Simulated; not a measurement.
# How the band gap of GeS (Pnma, No. 62) moves with the method

The reference, 1.65 eV (measured, room temperature, no zero-point or thermal correction, our sources range from 1.58 to 1.65; as tabulated in Setten et al. (2017), arXiv:1709.07349), is given for comparison. Spin–orbit coupling hardly matters for this solid: it lowers the gap by about 0.005 eV.

| level (code) | value (eV) | cell (Å³/atom) |
|---|---|---|
| LDA | 0.73 (indirect) | 18.96 |
| PBE | 1.24 (direct) | 22.03 |
| PBEsol | 0.84 (indirect) | 19.57 |
| RPBE | 1.75 (direct) | 33.68 |
| PBE-D3(BJ) | 1.24 (indirect) | 21.36 |
| PBE-D4 | 0.98 (indirect) | 19.98 |
| PBEsol-D3(BJ) | 0.58 (indirect) | 18.48 |
| rVV10 | 1.35 (indirect) | 22.16 |
| HSE06 | (withheld) | 21.75 |
| PBE0 | (withheld) | 21.86 |
| G0W0@PBEsol | 1.59 (indirect) | 20.48 |
| G0W0@PBEsol+SOC | 1.58 | 20.48 |

Task: Some entries are withheld; supply them.

Result: 
- HSE06, value (eV): 1.71 (direct)
- PBE0, value (eV): 2.38 (direct)

Computed values are for a static lattice. Levels without +SOC have no spin–orbit coupling; where heavier elements are present it shifts gaps, mostly down, and can invert bands.  LDA, PBE, PBEsol, RPBE, PBE-D3(BJ), PBE-D4, PBEsol-D3(BJ), rVV10: the gap is read on the k mesh or supercell of the run alone and can be too large. LDA: LDA has no dispersion term either, though it tends to give short spacings of layers, chains or molecules. PBE: the relaxed cell of this layered solid lies over 5 % above the measured volume, where the minimum can be shallow. RPBE: the layers have drifted apart (33.68 Å³/atom against 20.48 measured), so its gap is that of nearly separate layers, not of the real crystal. PBE, PBEsol, RPBE, HSE06, PBE0: the cell comes from a level without a dispersion term, which matters for the spacing of layers, chains or molecules. G0W0@PBEsol, G0W0@PBEsol+SOC: filled d or f shells below the valence bands can shift G0W0 gaps through exchange with them, which wasn't tested here. G0W0@PBEsol+SOC: spin–orbit coupling enters as the shift of the gap found with a semilocal functional. Values are at the level's own equilibrium cell; G0W0@PBEsol at the measured cell; G0W0@PBEsol+SOC at the measured cell. Cutoffs and k meshes differ between the levels. The program's density-functional and Hartree–Fock values are scalar-relativistic unless marked +SOC, with PAW data made under PBE.
